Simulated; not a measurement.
**SiC (singlet): one geometry, many settings at distance Si1–C2 = 1.478 Å**

Aim: run SiC (singlet) at one geometry under a spread of methods and options, and see what each costs and gives.

The runs use an electronic-structure code, Gaussian basis; the settings change from run to run.

31 further runs of the same task are left out: 4 for a known fault of the program, 1 for a mislabelled method, 17 that didn't finish, 9 set aside as unsound or not needed.

**1. The system**

The geometry derives from a PBE0/def2-TZVP stationary point (not a proven minimum). One bond is set to the value named and the two fragments are kept rigid.

2 atoms, charge 0, spin multiplicity 1.

Atoms are counted from 1 here; the program's logs count them from 0.

Bond lengths: Si1–C2 1.478 Å.

**2. MP2 on RHF/def2-SVP**

in.yaml

```yaml
crystal:
  periodic: [false, false, false]
  atoms:
    - {symbol: Si, position_ang: [0.000000, 0.000000, 0.000000]}
    - {symbol: C, position_ang: [0.000000, 0.000000, 1.478000]}
basis:
  gaussian: {orbitals: def2-SVP}
magnetization: {spin_polarized: false}
correlation: {method: mp2, electrons: all}
scf: {lower_state_search: full}
```

On the command line:

```
$ dft run in.yaml --threads 1 --pin off --events-out ev --progress --plain --max-ram 2393MiB
```

Standard output:

```text
Functional definition: HF
  name "HF"
  cite "Fock, Z. Phys. 61, 126 (1930) doi:10.1007/BF01340294"
  parent pbe
  exchange = exact_x
  correlation = 0
310 factors; integrals over basis functions are off by at most 1.0e-3 eV
mean field evaluation 1: about -8878.3518 eV, gradient 2.4e1 eV
mean field evaluation 2: about -8878.3525 eV, gradient 2.4e1 eV
mean field evaluation 4: about -8880.5602 eV, gradient 2.6e0 eV
mean field evaluation 8: about -8880.7587 eV, gradient 1.3e-1 eV
mean field evaluation 16: about -8872.2096 eV, gradient 4.7e1 eV
mean field evaluation 32: about -8880.4664 eV, gradient 2.7e0 eV
mean field evaluation 64: about -8879.9387 eV, gradient 2.4e-6 eV
mean field -8880.75876100 eV, -326.3618648722 hartree, gradient 6.8e-7 eV, S^2 0.000000; 8 other end points of the search recorded, 0 dependent functions left out; unrestricted orbitals would lower it
unrestricted determinant -8882.21735112 eV, -326.4154670705 hartree, S^2 1.1460
reference -8880.75876100 eV, -326.3618648722 hartree; 10, 10 occupied and 22, 22 virtual orbitals, 310 factors
second order -5.88918606 eV of doubles, -0.00000000 eV of singles
Total energy: -8886.64794706 eV, -326.5782884682 hartree
```

Run time: 0.39 s. Hardware: 1 thread of Arm Neoverse V2, shared host.

**3. CASSCF(4,2)/6-31G***

in.yaml

```yaml
crystal:
  periodic: [false, false, false]
  atoms:
    - {symbol: Si, position_ang: [0.000000, 0.000000, 0.000000]}
    - {symbol: C, position_ang: [0.000000, 0.000000, 1.478000]}
basis:
  gaussian: {orbitals: "6-31G*"}
correlation: {active_space: {window: {electrons: 4, orbitals: 2}}}
accuracy: high
```

Same command.

Standard output:

```text
Functional definition: HF
  name "HF"
  cite "Fock, Z. Phys. 61, 126 (1930) doi:10.1007/BF01340294"
  parent pbe
  exchange = exact_x
  correlation = 0
608 factors; integrals over basis functions are off by at most 3.4e-9 eV
mean field evaluation 1: about -8881.9054 eV, gradient 2.2e1 eV
mean field evaluation 2: about -8881.9170 eV, gradient 2.2e1 eV
mean field evaluation 4: about -8883.6463 eV, gradient 2.4e0 eV
mean field evaluation 8: about -8883.8100 eV, gradient 1.3e-1 eV
mean field evaluation 16: about -8882.9397 eV, gradient 8.3e-1 eV
mean field evaluation 32: about -8883.8150 eV, gradient 3.2e-1 eV
mean field evaluation 64: about -8883.7925 eV, gradient 5.3e-1 eV
mean field -8883.81015636 eV, -326.4740015836 hartree, gradient 1.3e-8 eV, S^2 0.000000; 7 other end points of the search recorded, 0 dependent functions left out
reference -8883.81015636 eV, -326.4740015836 hartree; 10, 10 occupied and 24, 24 virtual orbitals, 608 factors
state -8883.81015636 eV, -326.4740015836 hartree
Total energy: -8883.81015636 eV, -326.4740015836 hartree
```

Run time: 1.2 s. Hardware: 1 thread of Arm Neoverse V2, shared host.

From the report: 1 determinant; active occupations 2.00, 2.00. With so small a space the active step adds no correlation: the energy is the mean field's.

**4. NEVPT4(SD)(8,7)/cc-pVDZ**

in.yaml

```yaml
crystal:
  periodic: [false, false, false]
  atoms:
    - {symbol: Si, position_ang: [0.000000, 0.000000, 0.000000]}
    - {symbol: C, position_ang: [0.000000, 0.000000, 1.478000]}
basis:
  gaussian: {orbitals: cc-pVDZ}
correlation: {method: fic_nevpt4_sd, electrons: outside_noble_gas, active_space: {window: {electrons: 8, orbitals: 7}, states: [{multiplicity: 1, weights: [1, 0.5, 1, 1]}], root: 0}}
```

Same command.

Standard output:

```text
Functional definition: HF
  name "HF"
  cite "Fock, Z. Phys. 61, 126 (1930) doi:10.1007/BF01340294"
  parent pbe
  exchange = exact_x
  correlation = 0
582 factors; integrals over basis functions are off by at most 1.7e-7 eV
mean field evaluation 1: about -8882.0840 eV, gradient 2.3e1 eV
mean field evaluation 2: about -8882.0891 eV, gradient 2.3e1 eV
mean field evaluation 4: about -8884.0890 eV, gradient 2.4e0 eV
mean field evaluation 8: about -8884.2558 eV, gradient 1.1e-1 eV
mean field evaluation 16: about -8875.5805 eV, gradient 4.8e1 eV
mean field evaluation 32: about -8884.0061 eV, gradient 2.7e0 eV
mean field evaluation 64: about -8883.4692 eV, gradient 3.7e-2 eV
mean field -8884.25583160 eV, -326.4903798464 hartree, gradient 2.7e-6 eV, S^2 0.000000; 8 other end points of the search recorded, 0 dependent functions left out; unrestricted orbitals would lower it
reference -8884.25583160 eV, -326.4903798464 hartree; 10, 10 occupied and 22, 22 virtual orbitals, 582 factors
state -8887.67950239 eV, -326.6161974273 hartree
state -8886.24746075 eV, -326.5635708676 hartree
state -8886.24746075 eV, -326.5635708676 hartree
state -8884.93199299 eV, -326.5152283190 hartree
state -8887.67950239 eV, -326.6161974273 hartree; corrected -8891.34540657 eV, -326.7509169209 hartree
state -8886.24746075 eV, -326.5635708676 hartree; corrected -8890.31031292 eV, -326.7128779310 hartree
state -8886.24746075 eV, -326.5635708676 hartree; corrected -8890.31031292 eV, -326.7128779310 hartree
state -8884.93199299 eV, -326.5152283190 hartree; corrected -8889.01301584 eV, -326.6652031426 hartree
an earlier search ended where averaged states of different weights were degenerate, so these states were given the mean of their weights and the orbitals were optimised with it
Total energy: -8891.34540657 eV, -326.7509169209 hartree
```

Run time: 4.9 s. Hardware: 1 thread of Arm Neoverse V2, shared host.

From the report: 321 determinants; active occupations (of the averaged states) 1.99, 1.90, 1.45, 1.45, 1.07, 0.07, 0.07.

**5. HF/aug-cc-pVDZ**

in.yaml

```yaml
crystal:
  periodic: [false, false, false]
  atoms:
    - {symbol: Si, position_ang: [0.000000, 0.000000, 0.000000]}
    - {symbol: C, position_ang: [0.000000, 0.000000, 1.478000]}
basis:
  gaussian: {orbitals: aug-cc-pVDZ}
magnetization: {spin_polarized: false}
hamiltonian: {xc: hf}
accuracy: high
output: {forces: true, orbitals: {seedname: orbitals}}
```

Same command.

Standard output:

```text
Functional definition: HF
  name "HF"
  cite "Fock, Z. Phys. 61, 126 (1930) doi:10.1007/BF01340294"
  parent pbe
  exchange = exact_x
  correlation = 0
865 factors; integrals over basis functions are off by at most 3.4e-9 eV
mean field evaluation 1: about -8881.3258 eV, gradient 2.8e1 eV
mean field evaluation 2: about -8881.3325 eV, gradient 2.8e1 eV
mean field evaluation 4: about -8884.1071 eV, gradient 2.5e0 eV
mean field evaluation 8: about -8884.2961 eV, gradient 1.8e-1 eV
mean field evaluation 16: about -8882.1995 eV, gradient 1.8e1 eV
mean field evaluation 32: about -8883.5875 eV, gradient 5.4e-1 eV
mean field evaluation 64: about -8881.3258 eV, gradient 2.8e1 eV
mean field -8884.29635033 eV, -326.4918688823 hartree, gradient 1.1e-8 eV, S^2 0.000000; 3 other end points of the search recorded, 0 dependent functions left out
the calculation of the forces begins
reference -8884.29635033 eV, -326.4918688823 hartree; 10, 10 occupied and 40, 40 virtual orbitals, 865 factors
Total energy: -8884.29635033 eV, -326.4918688823 hartree
Atom 0 at     0.000000     0.000000     0.000000 Å, force     0.000000     0.000000    -9.500534 eV/Å
Atom 1 at     0.000000     0.000000     1.478000 Å, force    -0.000000    -0.000000     9.500534 eV/Å
Dipole moment:    -0.000000    -0.000000    -0.276490 e Å
```

Wall time 1.1 s (1 thread of Arm Neoverse V2, shared host).

**6. HF/cc-pVDZ**

in.yaml

```yaml
crystal:
  periodic: [false, false, false]
  atoms:
    - {symbol: Si, position_ang: [0.000000, 0.000000, 0.000000]}
    - {symbol: C, position_ang: [0.000000, 0.000000, 1.478000]}
basis:
  gaussian: {orbitals: cc-pVDZ}
magnetization: {spin_polarized: false}
hamiltonian: {xc: hf}
output: {orbitals: {seedname: orbitals}}
```

Same command.

Standard output:

```text
Functional definition: HF
  name "HF"
  cite "Fock, Z. Phys. 61, 126 (1930) doi:10.1007/BF01340294"
  parent pbe
  exchange = exact_x
  correlation = 0
318 factors; integrals over basis functions are off by at most 1.2e-3 eV
mean field evaluation 1: about -8882.0843 eV, gradient 2.3e1 eV
mean field evaluation 2: about -8882.0891 eV, gradient 2.3e1 eV
mean field evaluation 4: about -8884.0889 eV, gradient 2.4e0 eV
mean field evaluation 8: about -8884.2557 eV, gradient 1.1e-1 eV
mean field evaluation 16: about -8883.8433 eV, gradient 7.4e0 eV
mean field evaluation 32: about -8883.4529 eV, gradient 1.7e0 eV
mean field evaluation 64: about -8883.4711 eV, gradient 2.5e-1 eV
mean field -8884.25576263 eV, -326.4903773118 hartree, gradient 7.5e-6 eV, S^2 0.000000; 3 other end points of the search recorded, 0 dependent functions left out
reference -8884.25576263 eV, -326.4903773118 hartree; 10, 10 occupied and 22, 22 virtual orbitals, 318 factors
Total energy: -8884.25576263 eV, -326.4903773118 hartree
```

Wall time 0.24 s (1 thread of Arm Neoverse V2, shared host).

**7. HF/def2-SVPD**

in.yaml: that of step 6 with these lines changed.

```diff
@@ -6,3 +6,3 @@
 basis:
-  gaussian: {orbitals: cc-pVDZ}
+  gaussian: {orbitals: def2-SVPD}
 magnetization: {spin_polarized: false}
```

Same command.

Standard output:

```text
Functional definition: HF
  name "HF"
  cite "Fock, Z. Phys. 61, 126 (1930) doi:10.1007/BF01340294"
  parent pbe
  exchange = exact_x
  correlation = 0
501 factors; their error is unknown
mean field evaluation 1: about -8878.0941 eV, gradient 2.4e1 eV
mean field evaluation 2: about -8877.2948 eV, gradient 3.0e1 eV
mean field evaluation 4: about -8880.4246 eV, gradient 1.6e0 eV
mean field evaluation 8: about -8880.4942 eV, gradient 4.5e-2 eV
mean field evaluation 16: about -8880.7991 eV, gradient 2.2e-5 eV
mean field evaluation 32: about -8880.7885 eV, gradient 7.8e-1 eV
mean field evaluation 64: about -8864.0876 eV, gradient 4.7e1 eV
mean field -8880.79906563 eV, -326.3633460400 hartree, gradient 2.5e-6 eV, S^2 0.000000; 3 other end points of the search recorded, 0 dependent functions left out
reference -8880.79906563 eV, -326.3633460400 hartree; 10, 10 occupied and 34, 34 virtual orbitals, 501 factors
Total energy: -8880.79906563 eV, -326.3633460400 hartree
```

It took 0.36 s on 1 thread of Arm Neoverse V2, shared host.

**8. CCSD(T) on RHF/6-31G**

in.yaml

```yaml
crystal:
  periodic: [false, false, false]
  atoms:
    - {symbol: Si, position_ang: [0.000000, 0.000000, 0.000000]}
    - {symbol: C, position_ang: [0.000000, 0.000000, 1.478000]}
basis:
  gaussian: {orbitals: 6-31G}
magnetization: {spin_polarized: false}
correlation: {method: ccsd_t, electrons: outside_noble_gas}
accuracy: high
scf: {omitted_lower_state_checks: [cluster_reference]}
```

The command is unchanged.

Standard output:

```text
Functional definition: HF
  name "HF"
  cite "Fock, Z. Phys. 61, 126 (1930) doi:10.1007/BF01340294"
  parent pbe
  exchange = exact_x
  correlation = 0
these checks for a lower state are left out or cut short: cluster_reference
466 factors; integrals over basis functions are off by at most 2.6e-9 eV
mean field evaluation 1: about -8880.7143 eV, gradient 2.0e1 eV
mean field evaluation 2: about -8880.7194 eV, gradient 2.0e1 eV
mean field evaluation 4: about -8882.3246 eV, gradient 2.3e0 eV
mean field evaluation 8: about -8882.4770 eV, gradient 6.5e-2 eV
mean field evaluation 16: about -8875.1797 eV, gradient 9.3e0 eV
mean field evaluation 32: about -8882.4770 eV, gradient 1.4e-8 eV
mean field evaluation 64: about -8882.4820 eV, gradient 4.7e-2 eV
mean field -8882.47700566 eV, -326.4250091990 hartree, gradient 1.4e-8 eV, S^2 0.000000; 7 other end points of the search recorded, 0 dependent functions left out; unrestricted orbitals would lower it
6 core orbitals not correlated: weight in the atoms' cores, before any rotation towards them, 1.000 or more for the frozen orbitals, at most 0.000 for the correlated occupied ones
reference -8882.47700566 eV, -326.4250091990 hartree; 4, 4 occupied and 12, 12 virtual orbitals, 466 factors
second order -4.30914291 eV of doubles, -0.00000000 eV of singles
cycle   1  -4.14017427 eV  change    1.7e-1 eV  update   1.8e-1
cycle   2  -4.64663849 eV  change   -5.1e-1 eV  update   8.5e-2
cycle   3  -4.99739511 eV  change   -3.5e-1 eV  update   7.3e-2
cycle   4  -5.08591040 eV  change   -8.9e-2 eV  update   2.6e-2
cycle   5  -5.11523552 eV  change   -2.9e-2 eV  update   1.1e-2
cycle   6  -5.12137472 eV  change   -6.1e-3 eV  update   2.5e-3
cycle   7  -5.12097983 eV  change    3.9e-4 eV  update   9.8e-4
cycle   8  -5.12237317 eV  change   -1.4e-3 eV  update   3.6e-4
cycle   9  -5.12212848 eV  change    2.4e-4 eV  update   1.8e-4
cycle  10  -5.12239558 eV  change   -2.7e-4 eV  update   9.2e-5
cycle  11  -5.12232656 eV  change    6.9e-5 eV  update   3.1e-5
cycle  12  -5.12231249 eV  change    1.4e-5 eV  update   9.1e-6
cycle  13  -5.12229994 eV  change    1.3e-5 eV  update   2.9e-6
cycle  14  -5.12229994 eV  change    1.3e-9 eV  update   1.0e-6
cycle  15  -5.12230079 eV  change   -8.5e-7 eV  update   3.1e-7
cycle  16  -5.12230016 eV  change    6.3e-7 eV  update   1.4e-7
cycle  17  -5.12230001 eV  change    1.6e-7 eV  update   1.2e-7
cycle  18  -5.12230006 eV  change   -5.5e-8 eV  update   5.8e-8
cycle  19  -5.12229867 eV  change    1.4e-6 eV  update   2.5e-7
cycle  20  -5.12229865 eV  change    1.9e-8 eV  update   1.3e-7
cycle  21  -5.12229836 eV  change    2.9e-7 eV  update   6.0e-8
cycle  22  -5.12229836 eV  change    6.1e-9 eV  update   2.3e-8
cycle  23  -5.12229837 eV  change   -1.5e-8 eV  update   1.2e-8
cycle  24  -5.12229839 eV  change   -1.8e-8 eV  update   5.9e-9
cycle  25  -5.12229839 eV  change   -4.1e-9 eV  update   2.9e-9
cycle  26  -5.12229839 eV  change   9.1e-10 eV  update   1.7e-9
cycle  27  -5.12229839 eV  change    3.2e-9 eV  update  9.5e-10
cycle  28  -5.12229839 eV  change   8.9e-10 eV  update  3.2e-10
cycle  29  -5.12229839 eV  change   6.3e-10 eV  update  1.0e-10
perturbative correction -0.45143430 eV, -0.0165899045 hartree
Total energy: -8888.05073835 eV, -326.6298400972 hartree
Checks for a lower state left out: cluster_reference
```

Wall time 0.39 s (1 thread of Arm Neoverse V2, shared host).

From the report: correlation -5.5737 eV; T1 0.102; largest double amplitude 0.23.

**9. MP2 on UHF/cc-pVDZ**

in.yaml

```yaml
crystal:
  periodic: [false, false, false]
  atoms:
    - {symbol: Si, position_ang: [0.000000, 0.000000, 0.000000]}
    - {symbol: C, position_ang: [0.000000, 0.000000, 1.478000]}
basis:
  gaussian: {orbitals: cc-pVDZ}
magnetization: {spin_polarized: true, initial_magnetization: 0}
correlation: {method: mp2, electrons: valence}
scf: {lower_state_search: full}
```

Same command.

Standard output:

```text
Functional definition: HF
  name "HF"
  cite "Fock, Z. Phys. 61, 126 (1930) doi:10.1007/BF01340294"
  parent pbe
  exchange = exact_x
  correlation = 0
318 factors; integrals over basis functions are off by at most 1.2e-3 eV
mean field evaluation 1: about -8882.0843 eV, gradient 1.6e1 eV
mean field evaluation 2: about -8882.0891 eV, gradient 1.6e1 eV
mean field evaluation 4: about -8884.0889 eV, gradient 1.7e0 eV
mean field evaluation 8: about -8884.2557 eV, gradient 7.8e-2 eV
mean field evaluation 16: about -8884.5016 eV, gradient 1.6e0 eV
mean field evaluation 32: about -8885.7220 eV, gradient 6.6e-2 eV
mean field evaluation 64: about -8885.5007 eV, gradient 1.8e-1 eV
mean field evaluation 96: about -8883.4717 eV, gradient 9.3e-3 eV
mean field evaluation 128: about -8885.7158 eV, gradient 3.0e-6 eV
mean field evaluation 160: about -8885.7026 eV, gradient 5.1e-1 eV
mean field evaluation 192: about -8885.7085 eV, gradient 3.2e-2 eV
mean field evaluation 224: about -8885.7219 eV, gradient 5.7e-2 eV
mean field evaluation 256: about -8885.7162 eV, gradient 1.8e-3 eV
mean field evaluation 288: about -8885.7094 eV, gradient 2.8e-1 eV
mean field -8885.72234166 eV, -326.5442730971 hartree, gradient 3.4e-6 eV, S^2 1.110429; 27 other end points of the search recorded, 0 dependent functions left out
6 core orbitals not correlated: weight in the atoms' cores, before any rotation towards them, 1.000 or more for the frozen orbitals, at most 0.000 for the correlated occupied ones
reference -8885.72234166 eV, -326.5442730971 hartree; 4, 4 occupied and 22, 22 virtual orbitals, 318 factors
second order -3.97634228 eV of doubles, -0.00000000 eV of singles
Total energy: -8889.69868395 eV, -326.6904009808 hartree
```

Run time: 1.4 s. Hardware: 1 thread of Arm Neoverse V2, shared host.

From the report: ⟨S²⟩ of the determinant 1.110 (pure singlet: 0.00). The determinant is far from a pure spin state, so its energy mixes those of several spin states (harmless only where they are near-degenerate, as at dissociation).

(Continued in part 2 of 2.)
